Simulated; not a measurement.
# AlSiH (singlet): trial inputs and their diagnosis at distance Si1–Al2 = 2.145 Å

3 inputs are run for AlSiH (singlet) as typed; the log has to tell whether the result can be used and what must change.

Computed with an electronic-structure code, Gaussian basis. Level: the settings change from run to run.

## 1. The geometry

The geometry derives from a PBE0/def2-TZVP stationary point (not a proven minimum). One bond is set to the value named and the two fragments are kept rigid.

3 atoms, charge 0, spin multiplicity 1.

Atoms are counted from 1 here; the program's logs count them from 0.

Bond lengths: Si1–Al2 2.145 Å, Al2–H3 1.595 Å. Angles: Si1–Al2–H3 180.0°.

## 2. Input 1

Contents of in.yaml:

```yaml
crystal:
  periodic: [false, false, false]
  atoms:
    - {symbol: Si, position_ang: [0.000000, 0.000000, 1.961602]}
    - {symbol: Al, position_ang: [0.000000, 0.000000, -0.183398]}
    - {symbol: H, position_ang: [0.000000, 0.000000, -1.778204]}
basis:
  gaussian: {orbitals: 6-31G}
magnetization: {spin_polarized: false}
correlation: {method: fic_mrcisd_q, electrons: valence}
output: {forces: true}
```

Run with:

```sh
$ dft run in.yaml --threads 1 --pin off --events-out ev --progress --plain --max-ram 2393MiB
```

The log of the run:

```text
Error: this correlation method needs an active space: name one as the reference
```

Run time: 0.03 s. Hardware: 1 thread of Arm Neoverse V1, shared host.

Diagnosis: The run was refused. This method needs an active space and has none. Fix: add an active_space block.

## 3. Input 2

Contents of in.yaml:

```yaml
crystal:
  periodic: [false, false, false]
  atoms:
    - {symbol: Si, position_ang: [0.000000, 0.000000, 1.961602]}
    - {symbol: Al, position_ang: [0.000000, 0.000000, -0.183398]}
    - {symbol: H, position_ang: [0.000000, 0.000000, -1.778204]}
basis:
  gaussian: {orbitals: "6-31G*"}
magnetization: {spin_polarized: false}
hamiltonian: {pseudopotentials: {relativity: none}}
correlation: {method: fic_mrcisd_q, electrons: outside_noble_gas}
```

Same command.

The log of the run:

```text
Error: this correlation method needs an active space: name one as the reference
```

It took 0.03 s on 1 thread of Arm Neoverse V1, shared host.

Diagnosis: The run was refused. This method needs an active space and has none. Fix: add an active_space block.

## 4. Input 3

Contents of in.yaml:

```yaml
crystal:
  periodic: [false, false, false]
  atoms:
    - {symbol: Si, position_ang: [0.300000, 0.000000, -0.183398]}
    - {symbol: Al, position_ang: [0.000000, 0.000000, -0.183398]}
    - {symbol: H, position_ang: [0.000000, 0.000000, -1.778204]}
basis:
  gaussian: {orbitals: 6-31G}
magnetization: {spin_polarized: true, initial_magnetization: 0}
correlation: {method: ccsdt, electrons: all}
```

Launched as before.

The log of the run, cut to the lines that bear on the results:

```text
Functional definition: HF
  name "HF"
  cite "Fock, Z. Phys. 61, 126 (1930) doi:10.1007/BF01340294"
  parent pbe
[...]
546 factors; integrals over basis functions are off by at most 8.2e-8 eV
[...]
a density is far from that of the atoms, so the factors are made again for it
597 factors; integrals over basis functions are off by at most 2.7e-8 eV
[...]
mean field -12450.88790229 eV, -457.5616908944 hartree, gradient 1.7e-6 eV, S^2 0.983342; 14 other end points of the search recorded, 0 dependent functions left out
determinant -12450.88790229 eV, -457.5616908944 hartree, with singles and doubles -12452.14051437 eV, -457.6077235392 hartree
determinant -12450.43405751 eV, -457.5450124061 hartree, with singles and doubles -12452.27622306 eV, -457.6127107416 hartree
determinant -12450.26784823 eV, -457.5389043277 hartree, with singles and doubles -12451.97626589 eV, -457.6016875189 hartree
determinant -12449.04026396 eV, -457.4937914379 hartree, with singles and doubles -12450.31838085 eV, -457.5407613672 hartree
determinant -12448.45477537 eV, -457.4722751292 hartree, with singles and doubles -12449.79427926 eV, -457.5215009893 hartree
determinant -12450.88790229 eV, -457.5616908944 hartree, with singles and doubles -12452.27216290 eV, -457.6125615332 hartree
determinant -12450.43405751 eV, -457.5450124061 hartree, with singles and doubles -12452.31650955 eV, -457.6141912427 hartree
determinant -12450.26784823 eV, -457.5389043277 hartree, with singles and doubles -12451.98997862 eV, -457.6021914524 hartree
[...]
reference -12450.43405751 eV, -457.5450124061 hartree; 14, 14 occupied and 14, 14 virtual orbitals, 597 factors
second order -1.41658568 eV of doubles, -0.00000000 eV of singles
cycle   1  -1.65442608 eV  change   -2.4e-1 eV  update   5.7e-2
[...]
cycle  18  -1.92360812 eV  change    9.8e-7 eV  update   3.1e-6
Total energy: -12452.35766563 eV, -457.6157037007 hartree
```

Run time: 25 s. Hardware: 1 thread of Arm Neoverse V1, shared host; peak memory 0.28 GiB.

**Diagnosis.** The run converged, which proves nothing about the input. One atom lies on top of another. The shortest distance is 0.30 Å, against 1.59 Å in the geometry of step 1. Its energy belongs to another geometry. Cure: restore its position.

## 5. Summary

```csv
input,level,ended,cause,time
1,'fic_mrcisd_q'/6-31G,refused,this method needs an active space and has none,0.03 s
2,'fic_mrcisd_q'/6-31G*,refused,this method needs an active space and has none,0.03 s
3,CCSDT on UHF/6-31G,converged,one atom lies on top of another,25 s
```

2 refused, 1 converged. The input that converges on a wrong geometry or spin is the dangerous one: no error points at it, so geometry and ⟨S²⟩ have to be checked.
